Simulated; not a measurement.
For zinc-blende CuI, PBE (plane waves, PAW) gives:

```
Property                         Result
-----------------------------  --------
lattice parameter a             6.079 Å
bulk modulus                   39.0 GPa
band gap at the measured cell   1.15 eV
```

Question: What does r²SCAN+SOC (PAW) give for the same quantities?

Answer: 
- lattice constant a: 6.025 Å (falls by 0.9 %)
- bulk modulus: 43.5 GPa (rises by 12 %)
- band gap at the measured cell: 1.49 eV (increases by 0.34 eV)

For comparison: lattice constant a 6.053 ± 0.003 Å (measured, temperature not stated, not corrected to a static lattice, sources range from 6.044 to 6.054; as tabulated in arXiv:2305.18931); bulk modulus 36.6 GPa (measured, temperature not stated, no zero-point or thermal correction; as tabulated in Gopakumar et al. (2017), arXiv:1612.07068); band gap 3.12 eV (measured, temperature not stated, no zero-point or thermal correction, sources range from 2.95 to 3.12; as tabulated in Abedi et al. (2022), arXiv:2211.14644).

Changes are worked out from the printed values.

Unless a cell is named, each level is at its own relaxed cell (PBE 28.08, r²SCAN+SOC 27.34 Å³/atom).

Levels without +SOC have no spin–orbit coupling; where heavier elements are present it shifts gaps, mostly down, and can invert bands. Density-functional gaps are differences of (generalised) Kohn–Sham levels.

The program's density-functional and Hartree–Fock values are scalar-relativistic unless marked +SOC, with PAW data made under PBE.
